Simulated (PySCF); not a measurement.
**SO₂: electronic excitations and core binding energies**

What electronic excitations and core binding energies should SO₂ (`O=S=O`) show?

The runs use PySCF 2.14.0, with density-fitted response routines of our own; the level of theory stands in each step. All values are computed, except where a source is named. Atoms count from 0, in the outputs and in this text.

**The experiment to reproduce.**

From Zheng, Zhang, Jin, Southworth, Cheng, Phys. Chem. Chem. Phys. 2022, 24, 13587, for the gas: S1s binding energy of S1 2483.7 eV.

The results are compared with them further down.

## Step 1: Starting geometry

3 atoms, charge 0, multiplicity 1; geometry from: GFN2-xTB.

Bonds of the start (Å): O0–S1 1.43, S1–O2 1.43.

## Step 2: Excited states and response: B3LYP/def2-SVPD

The job: settings as JSON, then the geometry in Å.

```
{"job": {"kind": "uv", "xc": "B3LYP", "basis": "def2-SVPD", "nstates": 8, "ntriplets": 3}, "charge": 0, "multiplicity": 1}
O     -1.203605     0.300650    -0.002985
S     -0.016655    -0.504487    -0.010273
O      1.231741     0.201299     0.000705
```

Level: TDDFT B3LYP/def2-SVPD, vertical, gas phase, core orbitals frozen in the response.

The log of the run:

```text
coarse grid: 3800 points
cycle   1  E = -548.1032563020  dE =  8.873e-01  |g| = 1.012e+00  |ddm| = 2.302e+00
cycle   2  E = -547.3960870442  dE =  7.072e-01  |g| = 2.132e+00  |ddm| = 2.211e+00
cycle   3  E = -548.3099758056  dE = -9.139e-01  |g| = 4.993e-02  |ddm| = 1.538e+00
cycle   4  E = -548.3105009377  dE = -5.251e-04  |g| = 2.521e-02  |ddm| = 9.654e-02
cycle   5  E = -548.3106418669  dE = -1.409e-04  |g| = 5.943e-03  |ddm| = 2.245e-02
cycle   6  E = -548.3106441044  dE = -2.237e-06  |g| = 5.181e-03  |ddm| = 7.136e-03
cycle   7  E = -548.3106495445  dE = -5.440e-06  |g| = 5.111e-04  |ddm| = 3.826e-03
final grid: 34168 points
cycle   8  E = -548.3803558841  dE = -2.272e-06  |g| = 2.905e-03  |ddm| = 1.015e-02
cycle   9  E = -548.3803505849  dE =  5.299e-06  |g| = 5.969e-03  |ddm| = 5.601e-03
cycle  10  E = -548.3803571701  dE = -6.585e-06  |g| = 1.157e-03  |ddm| = 4.259e-03
cycle  11  E = -548.3803574169  dE = -2.468e-07  |g| = 3.499e-04  |ddm| = 9.529e-04
cycle  12  E = -548.3803574427  dE = -2.583e-08  |g| = 1.739e-05  |ddm| = 3.022e-04
cycle  13  E = -548.3803574428  dE = -6.526e-11  |g| = 3.606e-06  |ddm| = 2.149e-05
converged SCF energy = -548.3803574428

Static polarisability (au): isotropic 25.211, principal 19.372 23.033 33.226

Singlet excitations
state   eV       nm        f      main configurations
  1   4.1109    301.6   0.00454   H->L 0.99
  2   4.3515    284.9   0.00000   H-1->L 1.00
  3   6.3441    195.4   0.06085   H-2->L 0.88
  4   8.2896    149.6   0.00000   H-3->L 0.99
  5   8.3132    149.1   0.00222   H-4->L 0.99
  6   8.5492    145.0   0.04341   H->L+1 0.94
  7   8.9014    139.3   0.00063   H-1->L+1 0.52, H->L+2 0.46
  8   9.0436    137.1   0.04018   H->L+3 0.79, H-1->L+2 0.11

Triplet excitations (Tamm-Dancoff, eV): 3.1124 3.8700 3.8811
```

Run time: 2.1 s. Hardware: 1 thread, shared host.

The orbitals next to the gap, with their largest atomic shares:

```tsv
orbital	eV	atoms
HOMO−3	-13.79	O2 41 %, O0 41 %, S1 18 %
HOMO−2	-10.59	O0 44 %, O2 44 %, S1 12 %
HOMO−1	-10.10	O2 46 %, O0 46 %, S1 8 %
HOMO	-9.52	S1 34 %, O0 33 %, O2 33 %
LUMO	-3.95	S1 48 %, O0 26 %, O2 26 %
LUMO+1	0.10	S1 72 %, O2 14 %, O0 14 %
LUMO+2	0.54	S1 73 %, O2 14 %, O0 14 %
```

With each of the 8 states as a Gaussian band of 0.4 eV half-width at 1/e, the curve within the window shown has maxima at 302 nm (ε 180), 196 nm (ε 2,500), 142 nm (ε 2,400) L/(mol cm). Beyond the last state computed it falls off for lack of states. The curve at chosen wavelengths:

| nm | ε (L/mol/cm) |
| --- | --- |
| 133 | 969 |
| 142 | 2365 |
| 151 | 1033 |
| 159 | 78 |
| 168 | 3 |
| 177 | 146 |
| 186 | 1234 |
| 195 | 2455 |
| 203 | 1784 |
| 212 | 558 |
| 221 | 91 |
| 230 | 9 |
| 239 | 1 |
| 247 | 1 |
| 256 | 6 |
| 265 | 24 |
| 274 | 61 |
| 283 | 115 |
| 291 | 158 |
| 300 | 183 |
| 309 | 174 |
| 318 | 140 |
| 327 | 99 |
| 335 | 65 |
| 344 | 38 |
| 353 | 20 |

Ground-state properties from the same run:

```tsv
property	computed
dipole moment (D)	1.86
polarisability (Å³)	3.74
HOMO–LUMO gap (eV)	5.58
−ε(HOMO) (eV)	9.52
```

## Step 3: Core-electron binding energies: SCAN, X2C

The job: settings as JSON, then the geometry in Å.

```
{"job": {"kind": "xps"}, "charge": 0, "multiplicity": 1}
O     -1.203605     0.300650    -0.002985
S     -0.016655    -0.504487    -0.010273
O      1.231741     0.201299     0.000705
```

With the program's defaults for keys left out, this is: delta-SCF UKS SCAN, pcX-2 on the ionised atom, pcseg-1 elsewhere, spin-free X2C.

The log of the run:

```text
ground state, core basis on atom 0 (O), 77 functions
  cycle   1  E = -549.42110802  |g| = 1.06e+00
  cycle   2  E = -548.42340526  |g| = 2.44e+00
  cycle   3  E = -549.57257712  |g| = 5.42e-01
  cycle   4  E = -549.61708131  |g| = 2.96e-01
  cycle   5  E = -549.63486386  |g| = 1.95e-02
  cycle   6  E = -549.63495514  |g| = 6.08e-03
  cycle   7  E = -549.63496201  |g| = 1.51e-03
  cycle   8  E = -549.63496321  |g| = 2.45e-04
  E(ground) = -549.65684108 Eh
hole in O 1s of atom 0
  cycle   1  E = -528.97631815  |g| = 2.23e+00
  cycle   2  E = -527.66802994  |g| = 2.64e+00
  cycle   3  E = -529.07905767  |g| = 1.28e+00
  cycle   4  E = -529.54096806  |g| = 7.93e-01
  cycle   5  E = -529.79483583  |g| = 1.50e-01
  cycle   6  E = -529.80240877  |g| = 6.35e-02
  cycle   7  E = -529.80400438  |g| = 1.31e-02
  cycle   8  E = -529.80408197  |g| = 2.25e-03
  cycle   9  E = -529.80408962  |g| = 1.15e-03
  cycle  10  E = -529.80409148  |g| = 4.22e-04
  E(ion) = -529.82681498 Eh   <S^2> = 0.7717   hole on atom = 1.000   binding energy = 539.602 eV
ground state, core basis on atom 1 (S), 88 functions
  cycle   1  E = -549.78759761  |g| = 4.25e-01
  cycle   2  E = -549.76592345  |g| = 3.44e-01
  cycle   3  E = -549.70756691  |g| = 6.26e-01
  cycle   4  E = -549.78970855  |g| = 4.72e-02
  cycle   5  E = -549.78988663  |g| = 3.40e-02
  cycle   6  E = -549.79011218  |g| = 5.09e-03
  cycle   7  E = -549.79011736  |g| = 7.44e-04
  cycle   8  E = -549.79011744  |g| = 1.48e-04
  E(ground) = -549.79757221 Eh
hole in S 1s of atom 1
  cycle   1  E = -457.38782153  |g| = 5.07e+00
  cycle   2  E = -456.92964265  |g| = 2.68e+00
  cycle   3  E = -456.49717652  |g| = 2.13e+00
  cycle   4  E = -458.46779001  |g| = 4.33e-01
  cycle   5  E = -458.53192737  |g| = 1.16e-01
  cycle   6  E = -458.53524182  |g| = 5.96e-02
  cycle   7  E = -458.53178748  |g| = 1.09e-01
  cycle   8  E = -458.53667332  |g| = 4.50e-03
  cycle   9  E = -458.53667903  |g| = 1.36e-03
  cycle  10  E = -458.53668186  |g| = 1.19e-04
  E(ion) = -458.53623385 Eh   <S^2> = 0.7518   hole on atom = 1.000   binding energy = 2483.348 eV
hole in S 2p of atom 1
  cycle   1  E = -542.96068947  |g| = 1.52e+00
  cycle   2  E = -542.33797450  |g| = 1.81e+00
  cycle   3  E = -542.96034607  |g| = 9.81e-01
  cycle   4  E = -543.34228334  |g| = 1.11e-01
  cycle   5  E = -543.34460899  |g| = 5.67e-02
  cycle   6  E = -543.33672424  |g| = 1.49e-01
  cycle   7  E = -543.34593343  |g| = 7.67e-03
  cycle   8  E = -543.34596073  |g| = 1.76e-03
  cycle   9  E = -543.34596196  |g| = 8.44e-04
  cycle  10  E = -543.34596209  |g| = 1.46e-04
  E(ion) = -543.36146969 Eh   <S^2> = 0.7535   hole on atom = 1.001   binding energy = 175.135 eV
  2p3/2 = 174.886 eV   2p1/2 = 176.133 eV
```

Wall time 3.1 s (1 thread, shared host).

Binding energies by hole, beside the orbital energy of the ground state; the difference holds orbital relaxation and, for a density functional, its self-interaction error:

```tsv
hole	stands for	environment	ΔSCF (eV; 2p as the shell's mean)	−ε (eV)	⟨S²⟩	measured (eV)
O1s on O0	O0, O2	S=O oxygen	539.60	518.1	0.772	–
S1s on S1	S1	sulfur bonded to 2 O	2483.35	2419.4	0.752	2483.70
S2p on S1	S1	sulfur bonded to 2 O	175.30	162.2	0.754	–
```

Measured: gas; Zheng, Zhang, Jin, Southworth, Cheng, Phys. Chem. Chem. Phys. 2022, 24, 13587.

Each hole run stands for the others of its class of like atoms.

With the spin-orbit splitting: S1 2p3/2 174.89, 2p1/2 176.13 eV. The table gives each 2p level as the mean over the whole 2p shell (two parts 2p3/2, one part 2p1/2), which differs a little from the single hole in the log.

## Step 4: What came out

| quantity | value |
| --- | --- |
| lowest singlet (B3LYP/def2-SVPD) | 4.11 eV (302 nm), f = 0.005 |
| brightest single state of those computed | state 3, 6.34 eV, f = 0.061 |
| lowest triplet | 3.11 eV |
| O1s binding energies, SCAN/pcX-2 | O0 539.60 eV |
| S1s binding energies, SCAN/pcX-2 | S1 2483.35 eV |
| S2p binding energies, SCAN/pcX-2 | S1 175.30 eV |

The first singlet state (HOMO→LUMO 0.99) lies at 4.11 eV and is weak; of the 8 states computed, the strongest absorption comes from state 3 at 6.34 eV (the last state computed is bright too, and its partners may lie past the list). The lowest triplet lies 1.00 eV below the lowest singlet (triplets in Tamm-Dancoff, singlets in full TDDFT). At SCAN/pcX-2 the measured binding energy compared here is missed by -0.35 eV.
